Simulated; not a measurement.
Chalcopyrite AgGaS2, treated with RPBE (plane waves, PAW).

Run with plane-wave cutoff 520 eV, 8×8×8 k mesh, Fermi–Dirac smearing 0.01 eV, no spin polarisation, scalar-relativistic PAW data made under PBE.

Cell (measured lattice):

```cif
data_Ag2Ga2S4
_chemical_formula_sum 'Ga2 Ag2 S4'
_space_group_name_H-M_alt 'P 1'
_space_group_IT_number 1
_cell_length_a 6.56635
_cell_length_b 6.56635
_cell_length_c 6.56635
_cell_angle_alpha 127.996
_cell_angle_beta 127.996
_cell_angle_gamma 76.631
loop_
_space_group_symop_operation_xyz
  'x, y, z'
loop_
_atom_site_label
_atom_site_type_symbol
_atom_site_fract_x
_atom_site_fract_y
_atom_site_fract_z
_atom_site_occupancy
Ga1 Ga 0.50000 0.50000 0.00000 1
Ga2 Ga 0.25000 0.75000 0.50000 1
Ag1 Ag 0.00000 0.00000 0.00000 1
Ag2 Ag 0.75000 0.25000 0.50000 1
S1 S 0.87500 0.84183 0.46683 1
S2 S 0.15817 0.62500 0.03317 1
S3 S 0.37500 0.40817 0.53317 1
S4 S 0.59183 0.12500 0.96683 1
```

Problem. Predict the band gap.

Solution. 
- band gap: 1.14 eV

Measured, for comparison: band gap 2.73 eV (temperature not stated, no zero-point or thermal correction, direct or pseudo-direct at Γ; as tabulated in Ghosh et al. (2024), arXiv:2401.16805).

Note: cell and atoms aren't relaxed at this level (largest force component 0.15 eV/Å, pressure 4.7 GPa).

Spin–orbit coupling is not included.

The result took roughly 90 core-seconds.

The program is an electronic-structure code.
